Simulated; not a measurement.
For rock-salt SrTe, PBEsol (PAW) gives:

```
Quantity                               Result
-----------------------------  --------------
lattice parameter a                   6.607 Å
bulk modulus B0                      35.7 GPa
cohesive energy                  4.06 eV/atom
band gap at the measured cell         1.61 eV
elastic constant C11                 86.2 GPa
elastic constant C44                 14.8 GPa
polycrystal shear modulus            21.8 GPa
enthalpy of formation          -1.743 eV/atom
```

### Question
What does r²SCAN (plane waves, PAW) give for the same quantities?

### Answer

- lattice constant a: 6.706 Å (goes up by 1.5 %)
- bulk modulus: 34.9 GPa (shrinks by 2.2 %)
- cohesive energy: 4.07 eV/atom (hardly moves)
- band gap at the measured cell: 2.10 eV (rises by 0.49 eV)
- elastic constant C11: 82.3 GPa (drops by 4.5 %)
- elastic constant C44: 16.3 GPa (increases by 10 %)
- Voigt–Reuss–Hill shear modulus: 22.4 GPa (goes up by 2.8 %)
- formation enthalpy: -2.044 eV/atom (moves by -0.301 eV/atom)

For comparison: lattice constant a 6.659 Å (measured, temperature not stated, not corrected to a static lattice, sources range from 6.640 to 6.659; as tabulated in Roshan et al. (2021), arXiv:2110.13857); bulk modulus 39.5 GPa (measured, temperature not stated, not corrected to a static lattice; as tabulated in Roshan et al. (2021), arXiv:2110.13857).

Changes are worked out from the printed values.

Unless a cell is named, each level is at its own relaxed cell (PBEsol 36.05, r²SCAN 37.69 Å³/atom).

Levels without +SOC leave out spin–orbit coupling, which shifts energies and cells of such heavy elements.

Levels without +SOC have no spin–orbit coupling; where heavier elements are present it shifts gaps, mostly down, and can invert bands. Density-functional gaps are differences of (generalised) Kohn–Sham levels.

The program's density-functional and Hartree–Fock values are scalar-relativistic unless marked +SOC, with PAW data made under PBE.
